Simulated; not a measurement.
According to plane-wave PAW r²SCAN, Pd in the fcc (Cu type) structure (Fm-3m) relaxes to a = 3.915 Å. Pd has 12 nearest neighbours from 2.77 Å (cuboctahedral).

Electronic character: metallic (no gap). The magnetic state found is ferromagnetic. The net moment is 0.40 μB per atom.

The bulk modulus is 1820 kbar. The relaxed-ion elastic constants in GPa are C11 = 224, C12 = 160, C44 = 79.6. The elastic constants imply a Debye temperature near 294 K.

Measured, for comparison: a (Å) 3.876 [static lattice; 0 K; as given in Daniel Mejia-Rodriguez, S. B. Trickey, Physical review. B. (2018), arXiv:1807.09216] against 3.915; B₀ (GPa) 195 [static lattice; 0 K; as given in Vázquez-Parga, Fernández-Martínez, Viñes, J. Chem. Theory Comput. (2023), doi:10.1021/acs.jctc.3c00612] against 182; C11 (GPa) 234 [0 K or low temperature; 0 K; as given in Cristiano Malica, Andrea Dal Corso, Journal of Physics Condensed Matter (2021), arXiv:2109.00459] against 224. The calculation is for a static lattice.

The r²SCAN relaxation kept the symmetry of its start. Magnetic state: ferromagnetic, the only order run, not a proven ground state. The cell computed holds one magnetic atom, so no antiferromagnetic order was within reach. Other orbital occupations within this spin state were not tried. As this level gives no gap, shear constants depend on the k-mesh and smearing (Fermi–Dirac, 0.1 eV here). Spin–orbit coupling is left out wherever it is not named.

Potentials: the earlier of the program's two PAW sets. The files were generated under PBE; for other functionals the program regenerates the frozen cores, and for LDA and PBEsol the local potential too.
